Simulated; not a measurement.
CsCl-type TlBr was calculated with r²SCAN (PAW).

Numerical settings: plane-wave cutoff 600 eV, 6×6×6 k mesh, finite displacements, scalar-relativistic PAW data made under PBE.

Computed at the level's own relaxed cell.

Q: Estimate the high-frequency dielectric constant, Born effective charge (magnitude), zone-centre TO phonon frequency and LO(Γ) frequency that the calculation returns.

A: 
- high-frequency dielectric constant: 5.44
- Born effective charge (magnitude): 2.08 e
- zone-centre TO phonon frequency: 34 cm⁻¹
- LO(Γ) frequency: 109 cm⁻¹

Measured, for comparison: high-frequency dielectric constant 5.34 (300 K, no zero-point or thermal correction; as tabulated in Rakita et al. (2019), arXiv:1907.03971). Computed (rounded) less measured: high-frequency dielectric constant +2 %.

Spin–orbit coupling is not included; it can shift volumes and moduli of such heavy elements.

It cost very roughly 4 core-minutes of CPU time.

The program is a code for electronic structure.
